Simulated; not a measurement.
**SiHO+ (singlet): correlated methods under varied settings**

What do other methods and options give for SiHO+ (singlet) at this geometry, and how long do they take?

The runs use an electronic-structure code, Gaussian basis; the settings change from run to run.

30 further runs of the same task are left out: 9 for a known fault of the program, 6 that didn't finish, 15 set aside as unsound or not needed.

### 1 The system

The geometry is a PBE0/def2-TZVP stationary point (not a proven minimum) of the parent state, kept for this charge and spin.

3 atoms, charge 1, spin multiplicity 1.

Atoms are counted from 1 here; the program's logs count them from 0.

Bond lengths: Si1–O2 1.523 Å, Si1–H3 1.528 Å. Angles: O2–Si1–H3 118.9°.

### 2 CCSDT on RHF/6-31++G**

Input file in.yaml:

```yaml
crystal:
  periodic: [false, false, false]
  atoms:
    - {symbol: Si, position_ang: [0.000000, -0.101589, 0.514766]}
    - {symbol: O, position_ang: [0.000000, 0.107669, -0.993765]}
    - {symbol: H, position_ang: [0.000000, 1.121646, 1.430812]}
basis:
  gaussian: {orbitals: "6-31++G**"}
total_charge: 1
magnetization: {spin_polarized: false}
correlation: {method: ccsdt, electrons: valence}
scf: {lower_state_search: off}
```

Started as:

```
> dft run in.yaml --threads 1 --pin off --events-out ev --progress --plain --max-ram 2393MiB
```

Log (excerpt; [...] marks lines left out):

```text
Functional definition: HF
  name "HF"
  cite "Fock, Z. Phys. 61, 126 (1930) doi:10.1007/BF01340294"
  parent pbe
[...]
731 factors; integrals over basis functions are off by at most 2.5e-7 eV
[...]
mean field -9903.51688861 eV, -363.9475328117 hartree, gradient 4.5e-6 eV, S^2 0.000000; 0 other end points of the search recorded, 0 dependent functions left out
6 core orbitals not correlated: weight in the atoms' cores, before any rotation towards them, 1.000 or more for the frozen orbitals, at most 0.000 for the correlated occupied ones
reference -9903.51688861 eV, -363.9475328117 hartree; 5, 5 occupied and 37, 37 virtual orbitals, 731 factors
second order -7.93882487 eV of doubles, -0.00000000 eV of singles
cycle   1  -7.30604407 eV  change    6.3e-1 eV  update   1.9e-1
[...]
cycle  20  -8.42075269 eV  change    9.6e-7 eV  update   1.0e-6
Total energy: -9911.93764130 eV, -364.2569897653 hartree
Checks for a lower state left out: stability, starts, cluster_reference, orbital_swaps, neighbouring_geometries, increment
```

Wall time 3.4 s (1 thread of Intel Xeon 6975P-C, shared host).

From the report: correlation -8.4208 eV; T1 0.040; largest double amplitude 0.18.

### 3 BCCD(T)/cc-pVDZ

Changes to in.yaml since step 2:

```diff
@@ -7,6 +7,8 @@
 basis:
-  gaussian: {orbitals: "6-31++G**"}
+  gaussian: {orbitals: cc-pVDZ}
 total_charge: 1
 magnetization: {spin_polarized: false}
-correlation: {method: ccsdt, electrons: valence}
-scf: {lower_state_search: off}
+hamiltonian: {xc: {name: r2SCAN}}
+correlation: {method: bccd_t, electrons: outside_noble_gas}
+accuracy: high
+scf: {lower_state_search: light}
```

Same command.

Log (excerpt; [...] marks lines left out):

```text
Functional definition: r2SCAN
  name "r2SCAN"
  cite "Furness, Kaplan, Ning, Perdew & Sun, J. Phys. Chem. Lett. 11, 8208 (2020) doi:10.1021/acs.jpclett.0c02405"
  cite "Furness, Kaplan, Ning, Perdew & Sun, J. Phys. Chem. Lett. 11, 9248 (2020) doi:10.1021/acs.jpclett.0c03077"
  parent r2scan
[...]
726 factors; integrals over basis functions are off by at most 3.5e-9 eV
[...]
mean field -9927.72950772 eV, -364.8373301519 hartree, gradient 1.2e-8 eV, S^2 0.000000; 0 other end points of the search recorded, 0 dependent functions left out
6 core orbitals not correlated: weight in the atoms' cores, before any rotation towards them, 1.000 or more for the frozen orbitals, at most 0.000 for the correlated occupied ones
reference -9903.29171758 eV, -363.9392579289 hartree; 5, 5 occupied and 26, 26 virtual orbitals, 726 factors
second order -8.95696466 eV of doubles, -0.38012968 eV of singles
cycle   1  -7.33656018 eV  change     2.0e0 eV  update   2.4e-1
[...]
cycle  30  -8.51585944 eV  change  -2.8e-10 eV  update  1.4e-10
perturbative correction -0.51081559 eV, -0.0187721267 hartree
Total energy: -9912.31839262 eV, -364.2709821179 hartree
```

Wall time 3.2 s (1 thread of Intel Xeon 6975P-C, shared host).

From the report: correlation -9.0267 eV; largest double amplitude 0.14.

### 4 BCCD on RHF/def2-SVPD

Input file in.yaml:

```yaml
crystal:
  periodic: [false, false, false]
  atoms:
    - {symbol: Si, position_ang: [0.000000, -0.101589, 0.514766]}
    - {symbol: O, position_ang: [0.000000, 0.107669, -0.993765]}
    - {symbol: H, position_ang: [0.000000, 1.121646, 1.430812]}
basis:
  gaussian: {orbitals: def2-SVPD}
total_charge: 1
magnetization: {spin_polarized: false}
correlation: {method: bccd, electrons: all}
output: {forces: true}
```

Launched as before.

Log (excerpt; [...] marks lines left out):

```text
Functional definition: HF
  name "HF"
  cite "Fock, Z. Phys. 61, 126 (1930) doi:10.1007/BF01340294"
  parent pbe
[...]
530 factors; integrals over basis functions are off by at most 1.2e-3 eV
[...]
mean field -9899.76384757 eV, -363.8096110971 hartree, gradient 2.3e-6 eV, S^2 0.000000; 0 other end points of the search recorded, 0 dependent functions left out; unrestricted orbitals would lower it
unrestricted determinant -9900.80361295 eV, -363.8478217703 hartree, S^2 0.8321
reference -9899.76384757 eV, -363.8096110971 hartree; 11, 11 occupied and 44, 44 virtual orbitals, 530 factors
second order -8.61117399 eV of doubles, -0.00000000 eV of singles
cycle   1  -7.82771107 eV  change    7.8e-1 eV  update   1.7e-1
[...]
cycle  17  -8.55874806 eV  change    5.4e-6 eV  update   1.1e-6
WARN: the results are in doubt because among natural orbitals full CI differs from the method by -0.202 eV
[...]
Total energy: -9908.32259563 eV, -364.1241392871 hartree
Atom 0 at     0.000000    -0.101589     0.514766 Å, force    -0.000000     1.650333     0.150921 eV/Å
Atom 1 at     0.000000     0.107669    -0.993765 Å, force     0.000000    -0.726824    -0.429073 eV/Å
Atom 2 at     0.000000     1.121646     1.430812 Å, force     0.000000    -0.923509     0.278153 eV/Å
Dipole moment:    -0.000000    -0.099934     1.147412 e Å
In doubt: among natural orbitals full CI differs from the method by -0.202 eV
```

Wall time 4 s (1 thread of Intel Xeon 6975P-C, shared host).

From the report: correlation -8.5587 eV; largest double amplitude 0.14. The program marks this result as in doubt; its last lines say why.

### 5 CCSDTQ on UHF/STO-3G

Input file in.yaml:

```yaml
crystal:
  periodic: [false, false, false]
  atoms:
    - {symbol: Si, position_ang: [0.000000, -0.101589, 0.514766]}
    - {symbol: O, position_ang: [0.000000, 0.107669, -0.993765]}
    - {symbol: H, position_ang: [0.000000, 1.121646, 1.430812]}
basis:
  gaussian: {orbitals: STO-3G}
total_charge: 1
magnetization: {spin_polarized: true, initial_magnetization: 0}
correlation: {method: ccsdtq, electrons: outside_noble_gas}
```

Same command.

Log (excerpt; [...] marks lines left out):

```text
Functional definition: HF
  name "HF"
  cite "Fock, Z. Phys. 61, 126 (1930) doi:10.1007/BF01340294"
  parent pbe
[...]
245 factors; integrals over basis functions are off by at most 3.1e-8 eV
[...]
mean field -9789.06374201 eV, -359.7414572530 hartree, gradient 2.8e-6 eV, S^2 0.863721; 15 other end points of the search recorded, 0 dependent functions left out
determinant -9789.06374201 eV, -359.7414572530 hartree, with singles and doubles -9791.98517893 eV, -359.8488180796 hartree
determinant -9787.51422564 eV, -359.6845135767 hartree, with singles and doubles -9789.24229849 eV, -359.7480190827 hartree
determinant -9786.47995186 eV, -359.6465047166 hartree, with singles and doubles -9788.67430495 eV, -359.7271457052 hartree
determinant -9787.43169275 eV, -359.6814805490 hartree, with singles and doubles -9792.21051132 eV, -359.8570988925 hartree
6 core orbitals not correlated: weight in the atoms' cores, before any rotation towards them, 1.000 or more for the frozen orbitals, at most 0.000 for the correlated occupied ones
reference -9789.06374201 eV, -359.7414572530 hartree; 5, 5 occupied and 4, 4 virtual orbitals, 245 factors
second order -1.71767311 eV of doubles, -0.00000000 eV of singles
cycle   1  -1.94543638 eV  change   -2.3e-1 eV  update   1.2e-1
[...]
cycle  29  -3.51666969 eV  change    3.9e-7 eV  update   4.9e-7
Total energy: -9792.58041169 eV, -359.8706924803 hartree
```

Run time: 14 s. Hardware: 1 thread of Intel Xeon 6975P-C, shared host.

From the report: ⟨S²⟩ of the determinant 0.864 (pure singlet: 0.00); correlation -3.5167 eV; T1 0.142; largest double amplitude 0.36. The determinant is far from a pure spin state, so its energy mixes those of several spin states (harmless only where they are near-degenerate, as at dissociation).

### 6 All runs side by side

 † marks a result that the program doubts.

| level | correlated | functions | energy (eV) | time |
| --- | --- | --- | --- | --- |
| CCSDT on RHF/6-31++G** | valence | 48 | -9911.9376 | 3.4 s |
| BCCD(T)/cc-pVDZ (on r2SCAN orbitals) | outside noble gas | 37 | -9912.3184 | 3.2 s |
| BCCD on RHF/def2-SVPD † | all | 55 | -9908.3226 | 4 s |
| CCSDTQ on UHF/STO-3G | outside noble gas | 15 | -9792.5804 | 14 s |

### 7 Results

| quantity | value |
| --- | --- |
| runs | 4 |
| quickest | BCCD(T)/cc-pVDZ (on r2SCAN orbitals), 3.2 s |
| slowest | CCSDTQ on UHF/STO-3G, 14 s |

Total energies in different bases, with other cores or another treatment of relativity can't be set against each other. CCSDTQ on UHF/STO-3G took 4 times as long as BCCD(T)/cc-pVDZ (on r2SCAN orbitals); the jobs differ in more than the method.
